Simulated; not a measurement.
System: fcc Al. Method: PBE (PAW).

Settings: plane-wave cutoff 520 eV, 28×28×28 k mesh, Fermi–Dirac smearing of a width set by the program, scalar-relativistic PAW data made under PBE.

Computed at the level's own relaxed cell.

Problem. Predict the Voigt–Reuss–Hill shear modulus (Hill average), elastic constant C12, Voigt–Reuss–Hill bulk modulus, Young modulus, elastic constant C11 and elastic constant C44.

Solution. 
Voigt–Reuss–Hill shear modulus (Hill average): 24.3 GPa
elastic constant C12: 64.6 GPa
Voigt–Reuss–Hill bulk modulus: 78.0 GPa
Young modulus: 66.1 GPa
elastic constant C11: 105 GPa
elastic constant C44: 27.7 GPa

Measured, for comparison: elastic constant C12 61.9 GPa, elastic constant C11 114 GPa, elastic constant C44 31.6 GPa (0 K, low-temperature values given for 0 K; zero-point effects included; as tabulated in Li et al. (2021), arXiv:2102.01972). Computed (rounded) less measured: elastic constant C12 +4 %, elastic constant C11 -8 %, elastic constant C44 -12 %.

Elastic constants are with the ions relaxed.

The computed numbers hold no vibrational or temperature effects.

The result took around 3 core-minutes (rough).
